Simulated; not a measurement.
# B₂H₃Cl: one molecule under many settings, part 2 of 2

Gaussian basis; the settings change from run to run. Earlier steps stand in the parts before.

## Step 7: HSE06/def2-TZVPP

Options: atoms shaken by 0.08 Å, a grid of angular degree 11, high accuracy, the search for lower states set to full.

in.yaml

```yaml
crystal:
  periodic: [false, false, false]
  atoms:
    - {symbol: B, position_ang: [-0.428104, 0.104115, -0.944849]}
    - {symbol: B, position_ang: [0.273542, -0.230650, 0.783468]}
    - {symbol: Cl, position_ang: [-0.247183, 0.861675, 1.949063]}
    - {symbol: H, position_ang: [0.145469, 0.887058, -1.562259]}
    - {symbol: H, position_ang: [-1.242498, -0.622935, -1.355941]}
    - {symbol: H, position_ang: [1.202442, -0.981385, 1.112745]}
basis:
  gaussian: {orbitals: def2-TZVPP, final_grid: {core_spheres: 5, valence_spheres: 4, degree: 11}}
hamiltonian: {xc: {name: HSE06}}
accuracy: high
scf: {lower_state_search: full}
output: {forces: true}
```

On the command line:

```
dft run in.yaml --threads 2 --pin off --events-out ev --progress --plain --max-ram 4352MiB
```

Output, cut to the lines that bear on the results:

```text
Functional definition: HSE06
  name "HSE06"
  cite "Heyd, Scuseria & Ernzerhof, J. Chem. Phys. 118, 8207 (2003) doi:10.1063/1.1564060"
  cite "Krukau, Vydrov, Izmaylov & Scuseria, J. Chem. Phys. 125, 224106 (2006) doi:10.1063/1.2404663"
  cite "Heyd & Scuseria, J. Chem. Phys. 120, 7274 (2004) doi:10.1063/1.1668634"
  cite "Ernzerhof & Perdew, J. Chem. Phys. 109, 3313 (1998) doi:10.1063/1.476928"
  cite "Perdew, Burke & Ernzerhof, Phys. Rev. Lett. 77, 3865 (1996) doi:10.1103/PhysRevLett.77.3865"
  parent pbe
[...]
  # The whole range is PBE's own exchange, as in plane waves. The composition of these papers is wPBEh.
[...]
2413 factors; integrals over basis functions are off by at most 3.7e-9 eV
98 factors; integrals over basis functions are off by at most 1.4e-9 eV
[...]
mean field -13917.31189492 eV, -511.4517786455 hartree, gradient 4.6e-8 eV, S^2 0.000000; 0 other end points of the search recorded, 0 dependent functions left out
[...]
reference -13917.31190064 eV, -511.4517788559 hartree; 15, 15 occupied and 131, 131 virtual orbitals, 2413 factors
Total energy: -13917.31190064 eV, -511.4517788559 hartree
Atom 0 at    -0.428104     0.104115    -0.944849 Å, force     1.528821    -1.834592     3.239885 eV/Å
Atom 1 at     0.273542    -0.230650     0.783468 Å, force     0.435383    -0.471412    -3.255332 eV/Å
Atom 2 at    -0.247183     0.861675     1.949063 Å, force    -0.655822     1.069739     1.499401 eV/Å
Atom 3 at     0.145469     0.887058    -1.562259 Å, force     0.251481     0.961604    -0.704035 eV/Å
Atom 4 at    -1.242498    -0.622935    -1.355941 Å, force    -0.713776    -0.052977    -0.384539 eV/Å
Atom 5 at     1.202442    -0.981385     1.112745 Å, force    -0.846086     0.327638    -0.395380 eV/Å
Dipole moment:    -0.017973    -0.028419    -0.077121 e Å
```

Run time: 6 s. Hardware: 2 threads of Arm Neoverse V1, shared host; peak memory 0.48 GiB.

Largest force 4.025 eV/Å, dipole 0.40 D.

## Step 8: wB97X-V/cc-pVTZ-DK

Set apart from the defaults: a grid of angular degree 23.

in.yaml

```yaml
crystal:
  periodic: [false, false, false]
  atoms:
    - {symbol: B, position_ang: [-0.293967, 0.024628, -0.830417]}
    - {symbol: B, position_ang: [0.390789, -0.174245, 0.661772]}
    - {symbol: Cl, position_ang: [-0.208209, 0.817989, 1.976811]}
    - {symbol: H, position_ang: [0.135724, 0.817858, -1.619109]}
    - {symbol: H, position_ang: [-1.250426, -0.610958, -1.172709]}
    - {symbol: H, position_ang: [1.268089, -0.939371, 0.937552]}
basis:
  gaussian: {orbitals: cc-pVTZ-DK, final_grid: {core_spheres: 8, valence_spheres: 7, degree: 23}}
hamiltonian: {xc: {name: wB97X-V}}
output: {forces: true}
```

Same command.

Output, cut to the lines that bear on the results:

```text
Functional definition: wB97X-V
  name "wB97X-V"
  cite "Mardirossian & Head-Gordon, Phys. Chem. Chem. Phys. 16, 9904 (2014) doi:10.1039/C3CP54374A"
  cite "Becke, J. Chem. Phys. 107, 8554 (1997) doi:10.1063/1.475007"
  cite "Vydrov & Van Voorhis, J. Chem. Phys. 133, 244103 (2010) doi:10.1063/1.3521275"
[...]
      + integral(e_c_pw_opposite_spin*poly(b97_u_opposite, cos0, cos1)) + vv10(b, c)
896 factors; their error is unknown
182 factors; integrals over basis functions are off by at most 2.7e-5 eV
[...]
mean field -13961.53723201 eV, -513.0770298066 hartree, gradient 6.0e-5 eV, S^2 0.000000; 0 other end points of the search recorded, 0 dependent functions left out
[...]
reference -13961.53723031 eV, -513.0770297442 hartree; 15, 15 occupied and 121, 121 virtual orbitals, 896 factors
Total energy: -13961.53723031 eV, -513.0770297442 hartree
Relativity: scalar
Atom 0 at    -0.293967     0.024628    -0.830417 Å, force    -0.100569     0.020134    -0.240332 eV/Å
Atom 1 at     0.390789    -0.174245     0.661772 Å, force     0.161414    -0.131072     0.071041 eV/Å
Atom 2 at    -0.208209     0.817989     1.976811 Å, force    -0.053846     0.094605     0.137865 eV/Å
Atom 3 at     0.135724     0.817858    -1.619109 Å, force     0.000090    -0.008868     0.021168 eV/Å
Atom 4 at    -1.250426    -0.610958    -1.172709 Å, force     0.014690     0.006755     0.015686 eV/Å
Atom 5 at     1.268089    -0.939371     0.937552 Å, force    -0.021779     0.018447    -0.005429 eV/Å
Dipole moment:     0.049125    -0.092713    -0.144078 e Å
```

Wall time 2.8 s (2 threads of Arm Neoverse V1, shared host).

Largest force 0.261 eV/Å, dipole 0.86 D.

## Step 9: wB97X-V/cc-pVDZ

Options: multiplicity 3, atoms shaken by 0.08 Å, the search for lower states set to full.

in.yaml

```yaml
crystal:
  periodic: [false, false, false]
  atoms:
    - {symbol: B, position_ang: [-0.169796, 0.009548, -0.785555]}
    - {symbol: B, position_ang: [0.340512, -0.054420, 0.577341]}
    - {symbol: Cl, position_ang: [-0.100014, 0.832073, 1.849754]}
    - {symbol: H, position_ang: [0.070518, 0.785508, -1.611663]}
    - {symbol: H, position_ang: [-1.234738, -0.545836, -1.150822]}
    - {symbol: H, position_ang: [1.091080, -1.026396, 0.998646]}
basis:
  gaussian: {orbitals: cc-pVDZ}
magnetization: {spin_polarized: true, initial_magnetization: 2}
hamiltonian: {xc: {name: wB97X-V}}
scf: {lower_state_search: full}
output: {forces: true}
```

The command is unchanged.

Output, cut to the lines that bear on the results:

```text
Functional definition: wB97X-V
  name "wB97X-V"
  cite "Mardirossian & Head-Gordon, Phys. Chem. Chem. Phys. 16, 9904 (2014) doi:10.1039/C3CP54374A"
  cite "Becke, J. Chem. Phys. 107, 8554 (1997) doi:10.1063/1.475007"
  cite "Vydrov & Van Voorhis, J. Chem. Phys. 133, 244103 (2010) doi:10.1063/1.3521275"
[...]
      + integral(e_c_pw_opposite_spin*poly(b97_u_opposite, cos0, cos1)) + vv10(b, c)
586 factors; integrals over basis functions are off by at most 6.7e-4 eV
191 factors; integrals over basis functions are off by at most 1.4e-5 eV
[...]
mean field -13916.24019624 eV, -511.4123944456 hartree, gradient 2.4e-5 eV, S^2 2.008219; 8 other end points of the search recorded, 0 dependent functions left out
[...]
reference -13916.24019546 eV, -511.4123944168 hartree; 16, 14 occupied and 45, 47 virtual orbitals, 586 factors
Total energy: -13916.24019546 eV, -511.4123944168 hartree
Atom 0 at    -0.169796     0.009548    -0.785555 Å, force    -3.458955    -1.246034    -6.892271 eV/Å
Atom 1 at     0.340512    -0.054420     0.577341 Å, force     2.975100    -2.553884     3.706359 eV/Å
Atom 2 at    -0.100014     0.832073     1.849754 Å, force    -0.573858     2.873504     3.252965 eV/Å
Atom 3 at     0.070518     0.785508    -1.611663 Å, force     0.646630     1.853693    -0.193405 eV/Å
Atom 4 at    -1.234738    -0.545836    -1.150822 Å, force     1.050029    -0.750119     0.750918 eV/Å
Atom 5 at     1.091080    -1.026396     0.998646 Å, force    -0.638945    -0.177161    -0.624566 eV/Å
Dipole moment:     0.122224     0.061993     0.530799 e Å
```

It took 29 s on 2 threads of Arm Neoverse V1, shared host.

Largest force 7.812 eV/Å, dipole 2.63 D, ⟨S²⟩ 2.008.

## Step 10: LC-wPBE/cc-pVDZ

Set apart from the defaults: atoms shaken by 0.15 Å, relativity set to scalar.

in.yaml

```yaml
crystal:
  periodic: [false, false, false]
  atoms:
    - {symbol: B, position_ang: [-0.322914, 0.027963, -1.109673]}
    - {symbol: B, position_ang: [0.184618, -0.279084, 0.539614]}
    - {symbol: Cl, position_ang: [-0.275576, 0.784746, 1.750162]}
    - {symbol: H, position_ang: [0.160731, 0.635383, -1.467327]}
    - {symbol: H, position_ang: [-1.084314, -0.781771, -1.134058]}
    - {symbol: H, position_ang: [0.887155, -1.142135, 0.852564]}
basis:
  gaussian: {orbitals: cc-pVDZ}
hamiltonian: {xc: {name: LC-wPBE}, pseudopotentials: {relativity: scalar}}
```

Launched as before.

Output, cut to the lines that bear on the results:

```text
Functional definition: LC-wPBE
  name "LC-wPBE"
  cite "Vydrov & Scuseria, J. Chem. Phys. 125, 234109 (2006) doi:10.1063/1.2409292"
  cite "Heyd & Scuseria, J. Chem. Phys. 120, 7274 (2004) doi:10.1063/1.1668634"
  cite "Ernzerhof & Perdew, J. Chem. Phys. 109, 3313 (1998) doi:10.1063/1.476928"
  cite "Perdew, Burke & Ernzerhof, Phys. Rev. Lett. 77, 3865 (1996) doi:10.1103/PhysRevLett.77.3865"
  parent pbe
[...]
746 factors; their error is unknown
254 factors; integrals over basis functions are off by at most 2.6e-5 eV
[...]
mean field -13949.50330907 eV, -512.6347912953 hartree, gradient 3.2e-5 eV, S^2 0.000000; 0 other end points of the search recorded, 0 dependent functions left out
reference -13949.50330907 eV, -512.6347912955 hartree; 15, 15 occupied and 46, 46 virtual orbitals, 746 factors
Total energy: -13949.50330907 eV, -512.6347912955 hartree
Relativity: scalar
```

It took 0.8 s on 2 threads of Arm Neoverse V1, shared host.

## Step 11: All runs side by side

```
             level  charge  multiplicity               geometry  functions  energy (eV)    time
    RPBE/6-31++G**       0             1                relaxed         79   -13922.338  0.95 s
   RPA/aug-cc-pVDZ       0             3                relaxed        100   -13900.874   2.2 s
   CAM-B3LYP/6-31G       0             1  relaxed, point charge         37   -13921.630   0.6 s
  wPBEh/cc-pVTZ-DK       0             1                relaxed        136   -13958.064   2.1 s
   rPW86-PBE/6-31G       0             1   shaken, point charge         37   -13935.684   0.3 s
  HSE06/def2-TZVPP       0             1                 shaken        146   -13917.312     6 s
wB97X-V/cc-pVTZ-DK       0             1                relaxed        136   -13961.537   2.8 s
   wB97X-V/cc-pVDZ       0             3                 shaken         61   -13916.240    29 s
   LC-wPBE/cc-pVDZ       0             1                 shaken         61   -13949.503   0.8 s
```

## Step 12: Summary of results

This closing draws on all 2 parts.

```
                                         quantity                   value
                                             runs                       9
                                         quickest  rPW86-PBE/6-31G, 0.3 s
                                          slowest   wB97X-V/cc-pVDZ, 29 s
spread of total energies, same state and geometry                 39.2 eV
                  dipole, same state and geometry          0.78 to 0.86 D
```

What this shows: Run time spans a factor of 95, from rPW86-PBE/6-31G to wB97X-V/cc-pVDZ. The jobs differ in tasks and options as well as level. The totals spread over 39 eV; they can't be compared across methods or bases. Some of these runs are scalar-relativistic and others not, which shifts the totals of all-electron atoms past neon by eV; core potentials, where a basis has them, take the core out of the total altogether. At the PBE0-D4/def2-TZVP geometry and in the same state, runs without warnings or point charges leave forces up to 0.69 eV/Å (RPBE/6-31++G**), against 4.0 eV/Å where the atoms were moved. At that geometry and state the dipole changes by 10 % between the lowest and highest value.
